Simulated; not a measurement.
Chalcopyrite AgGaS2: PBE at its full settings (plane-wave cutoff 520 eV, 8×8×8 k mesh, Fermi–Dirac smearing 0.01 eV, no spin polarisation, scalar-relativistic PAW data made under PBE) and at cheaper ones, in a cell of 8 atoms with Γ-centred meshes.

```
level and setting                              equilibrium lattice constant a (Å)  c axis length (Å)  bulk modulus B0 (GPa)
---------------------------------------------  ----------------------------------  -----------------  ---------------------
PBE                                                                5.774             10.622                   60.5
PBE (300 eV cutoff)                                                5.779             10.619                   60.2
PBE (Γ point alone)                                                6.231              8.148                   42.7
PBE (2×2×2 k mesh)                                                 5.783             10.594                   60.3
PBE (4×4×4 k mesh)                                                 5.774             10.621                   60.5
PBE (4×4×4 k mesh and 300 eV cutoff)                               5.780             10.615                   60.0
```

Largest shifts from the full settings: lattice constant a +7.91 % (PBE (Γ point alone)); lattice parameter c -23 % (PBE (Γ point alone)); bulk modulus -29 % (PBE (Γ point alone)), against a difference of -9.7 % of the full result from the reference 67 GPa (measured, temperature not stated, not corrected to a static lattice, our sources range from 60.0 to 72.2; as tabulated in Toher et al. (2017), arXiv:1611.05714).

The full settings aren't shown to be converged themselves.

The program's density-functional and Hartree–Fock values are scalar-relativistic unless marked +SOC, with PAW data made under PBE.

Run with cheap settings on purpose, which may leave them unconverged: PBE (2×2×2 k mesh), PBE (300 eV cutoff), PBE (4×4×4 k mesh and 300 eV cutoff), PBE (4×4×4 k mesh), PBE (Γ point alone).

The program is a quantum-chemistry and plane-wave code.
